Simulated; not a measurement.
# CH₄Si (singlet): correlated methods under varied settings at a displaced geometry (v2)

What do other methods and options give for CH₄Si (singlet) at this geometry, and how long do they take?

Program: an electronic-structure code, Gaussian basis. Level of theory: the settings change from run to run. These are calculated values, not measurements.

19 further runs of the same task are left out: 7 that didn't finish, 12 set aside as unsound or not needed.

## 1. The system

The geometry is a PBE0/def2-TZVP stationary point (not a proven minimum) with its atoms shifted at random (size 0.100 Å).

6 atoms, charge 0, spin multiplicity 1.

Atoms are counted from 1 here; the program's logs count them from 0.

Bond lengths: Si1–C2 1.889 Å, Si1–H3 1.510 Å, C2–H4 1.176 Å, C2–H5 1.125 Å, C2–H6 0.933 Å. Angles: C2–Si1–H3 93.9°, Si1–C2–H4 110.1°, Si1–C2–H5 109.4°, Si1–C2–H6 122.2°, H4–C2–H5 95.9°, H4–C2–H6 112.8°, H5–C2–H6 102.9°.

As a file:

```xyz
6
charge 0, multiplicity 1
Si    0.0489   -0.0748    0.6651
C    -0.1160    0.0513   -1.2124
H    -0.0394    1.4179    0.8760
H     0.0438   -1.0053   -1.7031
H     0.8143    0.5193   -1.6386
H    -0.7993    0.5395   -1.6196
```

## 2. HF/STO-3G

File in.yaml:

```yaml
crystal:
  periodic: [false, false, false]
  atoms:
    - {symbol: Si, position_ang: [0.048902, -0.074753, 0.665081]}
    - {symbol: C, position_ang: [-0.115972, 0.051315, -1.212372]}
    - {symbol: H, position_ang: [-0.039352, 1.417910, 0.876012]}
    - {symbol: H, position_ang: [0.043757, -1.005257, -1.703064]}
    - {symbol: H, position_ang: [0.814254, 0.519278, -1.638581]}
    - {symbol: H, position_ang: [-0.799329, 0.539541, -1.619615]}
basis:
  gaussian: {orbitals: STO-3G}
magnetization: {spin_polarized: false}
hamiltonian: {xc: hf}
output: {orbitals: {seedname: orbitals}}
```

Started as:

```bash
dft run in.yaml --threads 1 --pin off --events-out ev --progress --plain --max-ram 2393MiB
```

The program printed:

```text
Functional definition: HF
  name "HF"
  cite "Fock, Z. Phys. 61, 126 (1930) doi:10.1007/BF01340294"
  parent pbe
  exchange = exact_x
  correlation = 0
217 factors; integrals over basis functions are off by at most 3.5e-5 eV
mean field evaluation 1: about -8849.4766 eV, gradient 8.3e0 eV
mean field evaluation 2: about -8849.5291 eV, gradient 8.2e0 eV
mean field evaluation 4: about -8849.8489 eV, gradient 4.6e-1 eV
mean field evaluation 8: about -8849.8496 eV, gradient 2.1e-5 eV
mean field -8849.84957555 eV, -325.2259732579 hartree, gradient 2.3e-5 eV, S^2 0.000000; 0 other end points of the search recorded, 0 dependent functions left out
reference -8849.84957555 eV, -325.2259732579 hartree; 12, 12 occupied and 6, 6 virtual orbitals, 217 factors
Total energy: -8849.84957555 eV, -325.2259732579 hartree
```

Run time: 0.09 s. Hardware: 1 thread of Arm Neoverse V1, shared host.

## 3. CCSDT(Q) on RHF/6-31G

in.yaml, as its differences from that of step 2:

```diff
@@ -10,5 +10,5 @@
 basis:
-  gaussian: {orbitals: STO-3G}
+  gaussian: {orbitals: 6-31G}
 magnetization: {spin_polarized: false}
-hamiltonian: {xc: hf}
-output: {orbitals: {seedname: orbitals}}
+correlation: {method: ccsdt_q, electrons: outside_noble_gas}
+scf: {lower_state_search: full}
```

The command is unchanged.

The program printed (excerpt; [...] marks lines left out):

```text
Functional definition: HF
  name "HF"
  cite "Fock, Z. Phys. 61, 126 (1930) doi:10.1007/BF01340294"
  parent pbe
[...]
688 factors; integrals over basis functions are off by at most 2.6e-7 eV
[...]
mean field -8951.83253389 eV, -328.9737778505 hartree, gradient 2.6e-6 eV, S^2 0.000000; 0 other end points of the search recorded, 0 dependent functions left out; unrestricted orbitals would lower it
6 core orbitals not correlated: weight in the atoms' cores, before any rotation towards them, 1.000 or more for the frozen orbitals, at most 0.000 for the correlated occupied ones
reference -8951.83253389 eV, -328.9737778505 hartree; 6, 6 occupied and 18, 18 virtual orbitals, 688 factors
second order -3.64583942 eV of doubles, -0.00000000 eV of singles
cycle   1  -4.17070510 eV  change   -5.2e-1 eV  update   7.1e-2
[...]
cycle  14  -4.55984126 eV  change   -4.8e-7 eV  update   3.8e-7
perturbative correction -0.00563809 eV, -0.0002071959 hartree
Total energy: -8956.39801324 eV, -329.1415561220 hartree
```

Wall time 2 s (1 thread of Arm Neoverse V1, shared host).

From the report: correlation -4.5655 eV; T1 0.010; largest double amplitude 0.11.

## 4. BCCD(T) on RHF/cc-pVDZ

in.yaml, as its differences from that of step 3:

```diff
@@ -10,5 +10,5 @@
 basis:
-  gaussian: {orbitals: 6-31G}
+  gaussian: {orbitals: cc-pVDZ}
 magnetization: {spin_polarized: false}
-correlation: {method: ccsdt_q, electrons: outside_noble_gas}
-scf: {lower_state_search: full}
+correlation: {method: bccd_t, electrons: outside_noble_gas}
+scf: {lower_state_search: off}
```

Same command.

The program printed (excerpt; [...] marks lines left out):

```text
Functional definition: HF
  name "HF"
  cite "Fock, Z. Phys. 61, 126 (1930) doi:10.1007/BF01340294"
  parent pbe
[...]
487 factors; integrals over basis functions are off by at most 1.2e-3 eV
[...]
mean field -8953.45788582 eV, -329.0335084322 hartree, gradient 9.7e-7 eV, S^2 0.000000; 0 other end points of the search recorded, 0 dependent functions left out
6 core orbitals not correlated: weight in the atoms' cores, before any rotation towards them, 1.000 or more for the frozen orbitals, at most 0.000 for the correlated occupied ones
reference -8953.45788582 eV, -329.0335084322 hartree; 6, 6 occupied and 40, 40 virtual orbitals, 487 factors
second order -6.31349601 eV of doubles, -0.00000000 eV of singles
cycle   1  -7.06713717 eV  change   -7.5e-1 eV  update   7.2e-2
[...]
cycle  10  -7.38384484 eV  change    6.3e-7 eV  update   1.1e-5
perturbative correction -0.20245223 eV, -0.0074399821 hartree
Total energy: -8961.04418289 eV, -329.3122997073 hartree
Checks for a lower state left out: stability, starts, cluster_reference, orbital_swaps, neighbouring_geometries, increment
```

It took 0.78 s on 1 thread of Arm Neoverse V1, shared host.

From the report: correlation -7.5863 eV; largest double amplitude 0.11.

## 5. CCSDT on UHF/STO-3G

in.yaml, as its differences from that of step 4:

```diff
@@ -10,5 +10,6 @@
 basis:
-  gaussian: {orbitals: cc-pVDZ}
-magnetization: {spin_polarized: false}
-correlation: {method: bccd_t, electrons: outside_noble_gas}
-scf: {lower_state_search: off}
+  gaussian: {orbitals: STO-3G}
+magnetization: {spin_polarized: true, initial_magnetization: 0}
+correlation: {method: ccsdt, electrons: outside_noble_gas}
+scf: {lower_state_search: full}
+output: {forces: true}
```

Same command.

The program printed (excerpt; [...] marks lines left out):

```text
Functional definition: HF
  name "HF"
  cite "Fock, Z. Phys. 61, 126 (1930) doi:10.1007/BF01340294"
  parent pbe
[...]
302 factors; integrals over basis functions are off by at most 2.8e-8 eV
[...]
mean field -8849.85303741 eV, -325.2261004789 hartree, gradient 1.5e-6 eV, S^2 0.072557; 5 other end points of the search recorded, 0 dependent functions left out
determinant -8849.85303741 eV, -325.2261004789 hartree, with singles and doubles -8853.03477613 eV, -325.3430272201 hartree
determinant -8847.35254807 eV, -325.1342091905 hartree, with singles and doubles -8850.97409683 eV, -325.2672986527 hartree
determinant -8849.84964762 eV, -325.2259759065 hartree, with singles and doubles -8853.04005716 eV, -325.3432212945 hartree
determinant -8849.85303741 eV, -325.2261004789 hartree, with singles and doubles -8853.03957161 eV, -325.3432034510 hartree
[...]
reference -8849.84964762 eV, -325.2259759065 hartree; 6, 6 occupied and 6, 6 virtual orbitals, 302 factors
second order -2.27382427 eV of doubles, -0.00000000 eV of singles
cycle   1  -2.84862481 eV  change   -5.7e-1 eV  update   6.6e-2
[...]
cycle  11  -3.21090618 eV  change    2.8e-7 eV  update   1.5e-6
[...]
Total energy: -8853.06055380 eV, -325.3439745321 hartree
Atom 0 at     0.048902    -0.074753     0.665081 Å, force    -0.062359     0.434572     0.593120 eV/Å
Atom 1 at    -0.115972     0.051315    -1.212372 Å, force    10.233502    -7.552866     2.483675 eV/Å
Atom 2 at    -0.039352     1.417910     0.876012 Å, force    -0.046062    -0.306970    -0.112629 eV/Å
Atom 3 at     0.043757    -1.005257    -1.703064 Å, force    -1.318885     1.775523     0.850020 eV/Å
Atom 4 at     0.814254     0.519278    -1.638581 Å, force    -0.120287     0.353556     0.738143 eV/Å
Atom 5 at    -0.799329     0.539541    -1.619615 Å, force    -8.685908     5.296186    -4.552329 eV/Å
Dipole moment:     0.014951    -0.025521     0.037190 e Å
```

Wall time 1.6 s (1 thread of Arm Neoverse V1, shared host).

From the report: ⟨S²⟩ of the determinant 0.000 (pure singlet: 0.00); correlation -3.2109 eV; T1 0.007; largest double amplitude 0.11.

## 6. HF/6-31++G**

in.yaml, as its differences from that of step 5:

```diff
@@ -10,6 +10,5 @@
 basis:
-  gaussian: {orbitals: STO-3G}
-magnetization: {spin_polarized: true, initial_magnetization: 0}
-correlation: {method: ccsdt, electrons: outside_noble_gas}
-scf: {lower_state_search: full}
-output: {forces: true}
+  gaussian: {orbitals: "6-31++G**"}
+magnetization: {spin_polarized: false}
+hamiltonian: {xc: hf}
+output: {orbitals: {seedname: orbitals}}
```

Same command.

The program printed:

```text
Functional definition: HF
  name "HF"
  cite "Fock, Z. Phys. 61, 126 (1930) doi:10.1007/BF01340294"
  parent pbe
  exchange = exact_x
  correlation = 0
778 factors; their error is unknown
mean field evaluation 1: about -8950.4722 eV, gradient 3.0e1 eV
mean field evaluation 2: about -8952.4281 eV, gradient 1.4e1 eV
mean field evaluation 4: about -8952.9461 eV, gradient 3.4e-1 eV
mean field evaluation 8: about -8953.1947 eV, gradient 1.3e-5 eV
mean field -8953.19471142 eV, -329.0238369515 hartree, gradient 1.3e-5 eV, S^2 0.000000; 0 other end points of the search recorded, 0 dependent functions left out
reference -8953.19471142 eV, -329.0238369515 hartree; 12, 12 occupied and 54, 54 virtual orbitals, 778 factors
Total energy: -8953.19471142 eV, -329.0238369515 hartree
```

It took 0.33 s on 1 thread of Arm Neoverse V1, shared host.

## 7. BCCD on RHF/cc-pVDZ

in.yaml, as its differences from that of step 6:

```diff
@@ -10,5 +10,4 @@
 basis:
-  gaussian: {orbitals: "6-31++G**"}
+  gaussian: {orbitals: cc-pVDZ}
 magnetization: {spin_polarized: false}
-hamiltonian: {xc: hf}
-output: {orbitals: {seedname: orbitals}}
+correlation: {method: bccd, electrons: valence}
```

Same command.

The program printed (excerpt; [...] marks lines left out):

```text
Functional definition: HF
  name "HF"
  cite "Fock, Z. Phys. 61, 126 (1930) doi:10.1007/BF01340294"
  parent pbe
[...]
487 factors; integrals over basis functions are off by at most 1.2e-3 eV
[...]
mean field -8953.45788582 eV, -329.0335084322 hartree, gradient 9.7e-7 eV, S^2 0.000000; 0 other end points of the search recorded, 0 dependent functions left out; unrestricted orbitals would lower it
6 core orbitals not correlated: weight in the atoms' cores, before any rotation towards them, 1.000 or more for the frozen orbitals, at most 0.000 for the correlated occupied ones
reference -8953.45788582 eV, -329.0335084322 hartree; 6, 6 occupied and 40, 40 virtual orbitals, 487 factors
second order -6.31349601 eV of doubles, -0.00000000 eV of singles
cycle   1  -7.06713717 eV  change   -7.5e-1 eV  update   7.2e-2
[...]
cycle  10  -7.38384484 eV  change    6.3e-7 eV  update   1.1e-5
Total energy: -8960.84173066 eV, -329.3048597251 hartree
```

Wall time 0.82 s (1 thread of Arm Neoverse V1, shared host).

From the report: correlation -7.3838 eV; largest double amplitude 0.11.

## 8. MP2 on UHF/cc-pVDZ

in.yaml, as its differences from that of step 7:

```diff
@@ -11,3 +11,4 @@
   gaussian: {orbitals: cc-pVDZ}
-magnetization: {spin_polarized: false}
-correlation: {method: bccd, electrons: valence}
+magnetization: {spin_polarized: true, initial_magnetization: 0}
+correlation: {method: mp2, electrons: outside_noble_gas}
+output: {forces: true}
```

Same command.

The program printed (excerpt; [...] marks lines left out):

```text
Functional definition: HF
  name "HF"
  cite "Fock, Z. Phys. 61, 126 (1930) doi:10.1007/BF01340294"
  parent pbe
[...]
487 factors; integrals over basis functions are off by at most 1.2e-3 eV
[...]
mean field -8953.54223206 eV, -329.0366080993 hartree, gradient 1.9e-6 eV, S^2 0.364281; 3 other end points of the search recorded, 0 dependent functions left out
6 core orbitals not correlated: weight in the atoms' cores, before any rotation towards them, 1.000 or more for the frozen orbitals, at most 0.000 for the correlated occupied ones
reference -8953.54223206 eV, -329.0366080993 hartree; 6, 6 occupied and 40, 40 virtual orbitals, 487 factors
second order -6.08188734 eV of doubles, -0.00000000 eV of singles
[...]
Total energy: -8959.62411940 eV, -329.2601133368 hartree
Atom 0 at     0.048902    -0.074753     0.665081 Å, force     0.122889    -0.075289     0.259552 eV/Å
Atom 1 at    -0.115972     0.051315    -1.212372 Å, force     8.394573    -6.878797     2.061120 eV/Å
Atom 2 at    -0.039352     1.417910     0.876012 Å, force    -0.104859     0.334200     0.164667 eV/Å
Atom 3 at     0.043757    -1.005257    -1.703064 Å, force    -0.946687     1.619895     0.805152 eV/Å
Atom 4 at     0.814254     0.519278    -1.638581 Å, force    -0.093933     0.212658     0.672969 eV/Å
Atom 5 at    -0.799329     0.539541    -1.619615 Å, force    -7.371983     4.787334    -3.963460 eV/Å
Dipole moment:    -0.014488     0.076886    -0.222574 e Å
```

Run time: 1.2 s. Hardware: 1 thread of Arm Neoverse V1, shared host.

From the report: ⟨S²⟩ of the determinant 0.364 (pure singlet: 0.00).

## 9. HF/STO-3G

in.yaml, as its differences from that of step 8:

```diff
@@ -10,5 +10,5 @@
 basis:
-  gaussian: {orbitals: cc-pVDZ}
-magnetization: {spin_polarized: true, initial_magnetization: 0}
-correlation: {method: mp2, electrons: outside_noble_gas}
-output: {forces: true}
+  gaussian: {orbitals: STO-3G}
+magnetization: {spin_polarized: false}
+hamiltonian: {xc: hf}
+output: {forces: true, orbitals: {seedname: orbitals}}
```

Same command.

The program printed (excerpt; [...] marks lines left out):

```text
Functional definition: HF
  name "HF"
  cite "Fock, Z. Phys. 61, 126 (1930) doi:10.1007/BF01340294"
  parent pbe
[...]
217 factors; integrals over basis functions are off by at most 3.5e-5 eV
[...]
mean field -8849.84957555 eV, -325.2259732579 hartree, gradient 2.3e-5 eV, S^2 0.000000; 0 other end points of the search recorded, 0 dependent functions left out
[...]
reference -8849.84957555 eV, -325.2259732579 hartree; 12, 12 occupied and 6, 6 virtual orbitals, 217 factors
Total energy: -8849.84957555 eV, -325.2259732579 hartree
Atom 0 at     0.048902    -0.074753     0.665081 Å, force    -0.201463     1.390664     0.058354 eV/Å
Atom 1 at    -0.115972     0.051315    -1.212372 Å, force    11.072335    -7.883946     1.581489 eV/Å
Atom 2 at    -0.039352     1.417910     0.876012 Å, force     0.004026    -1.163842    -0.188836 eV/Å
Atom 3 at     0.043757    -1.005257    -1.703064 Å, force    -1.634300     2.911598     1.411427 eV/Å
Atom 4 at     0.814254     0.519278    -1.638581 Å, force    -1.098080    -0.058182     1.263917 eV/Å
Atom 5 at    -0.799329     0.539541    -1.619615 Å, force    -8.142519     4.803708    -4.126350 eV/Å
Dipole moment:     0.012531    -0.016716     0.036922 e Å
```

Run time: 0.15 s. Hardware: 1 thread of Arm Neoverse V1, shared host.

## 10. CCSD(T)/cc-pVDZ

in.yaml, as its differences from that of step 9:

```diff
@@ -10,5 +10,5 @@
 basis:
-  gaussian: {orbitals: STO-3G}
+  gaussian: {orbitals: cc-pVDZ}
 magnetization: {spin_polarized: false}
-hamiltonian: {xc: hf}
-output: {forces: true, orbitals: {seedname: orbitals}}
+hamiltonian: {xc: {name: B3LYP}}
+correlation: {method: ccsd_t, electrons: valence}
```

The command is unchanged.

The program printed (excerpt; [...] marks lines left out):

```text
Functional definition: B3LYP
  name "B3LYP"
  cite "Stephens, Devlin, Chabalowski & Frisch, J. Phys. Chem. 98, 11623 (1994) doi:10.1021/j100096a001"
  cite "Becke, Phys. Rev. A 38, 3098 (1988) doi:10.1103/PhysRevA.38.3098"
  cite "Lee, Yang & Parr, Phys. Rev. B 37, 785 (1988) doi:10.1103/PhysRevB.37.785"
  cite "Vosko, Wilk & Nusair, Can. J. Phys. 58, 1200 (1980) doi:10.1139/p80-159"
[...]
487 factors; integrals over basis functions are off by at most 1.2e-3 eV
[...]
mean field -8977.73999208 eV, -329.9258593782 hartree, gradient 3.0e-6 eV, S^2 0.000000; 0 other end points of the search recorded, 0 dependent functions left out
6 core orbitals not correlated: weight in the atoms' cores, before any rotation towards them, 1.000 or more for the frozen orbitals, at most 0.000 for the correlated occupied ones
reference -8953.17677910 eV, -329.0231779508 hartree; 6, 6 occupied and 40, 40 virtual orbitals, 487 factors
second order -6.52073227 eV of doubles, -0.17519116 eV of singles
cycle   1  -7.29325462 eV  change   -6.0e-1 eV  update   6.8e-2
[...]
cycle  10  -7.59803221 eV  change   -1.8e-6 eV  update   1.4e-5
perturbative correction -0.20951448 eV, -0.0076995151 hartree
Total energy: -8960.98432579 eV, -329.3100999995 hartree
```

Wall time 1.7 s (1 thread of Arm Neoverse V1, shared host).

From the report: correlation -7.8075 eV; T1 0.011; largest double amplitude 0.11. The orbitals are Kohn-Sham ones, so correlation energy and T1 don't compare with those on Hartree-Fock orbitals.

## 11. The runs in one table

| level | correlated | functions | energy (eV) | time |
| --- | --- | --- | --- | --- |
| HF/STO-3G |  | 18 | -8849.8496 | 0.09 s |
| CCSDT(Q) on RHF/6-31G | outside noble gas | 30 | -8956.3980 | 2 s |
| BCCD(T) on RHF/cc-pVDZ | outside noble gas | 52 | -8961.0442 | 0.78 s |
| CCSDT on UHF/STO-3G | outside noble gas | 18 | -8853.0606 | 1.6 s |
| HF/6-31++G** |  | 66 | -8953.1947 | 0.33 s |
| BCCD on RHF/cc-pVDZ | valence | 52 | -8960.8417 | 0.82 s |
| MP2 on UHF/cc-pVDZ | outside noble gas | 52 | -8959.6241 | 1.2 s |
| HF/STO-3G |  | 18 | -8849.8496 | 0.15 s |
| CCSD(T)/cc-pVDZ (on B3LYP orbitals) | valence | 52 | -8960.9843 | 1.7 s |

## 12. What came out

```
quantity                       value
    runs                           9
quickest           HF/STO-3G, 0.09 s
 slowest  CCSDT(Q) on RHF/6-31G, 2 s
```

Total energies in different bases, with other cores or another treatment of relativity can't be set against each other. CCSDT(Q) on RHF/6-31G took 23 times as long as HF/STO-3G; the jobs differ in more than the method.
